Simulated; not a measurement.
In the unnamed program at the PBEsol level (PAW), SiNi2 in the orthorhombic phase (Pnma; Si on 4c, Ni on 4c, Ni on 4c) relaxes to a = 4.923 Å, b = 3.696 Å, c = 7.004 Å. Its formation energy from the elements is -0.63 eV/atom, with no fitted shifts.

Electronic character: metallic (no gap).

An equation-of-state fit gives a bulk modulus of 214 GPa. The highest mode at Γ lies at 398 cm⁻¹.

Measured, for comparison: ΔH_f (eV/atom) -0.52 [room temperature; 298 K; as given in Amanda Wang, Ryan Kingsbury, Matthew McDermott et al., Scientific Reports (2021), doi:10.1038/s41598-021-94550-5] against -0.63. The calculation is for a static lattice.

The cell was relaxed with PBEsol under the symmetry of its start; of distortions, only those at the zone centre were tested. The run is not spin-polarised. As this level gives no gap, phonon frequencies hold no LO–TO term and depend on the k-mesh and smearing (Fermi–Dirac, 0.1 eV here). The references are the lowest solids computed at this level, not always the standard phases.

Potentials: the earlier of the program's two PAW sets. The files were generated under PBE; for other functionals the program regenerates the frozen cores, and for LDA and PBEsol the local potential too.
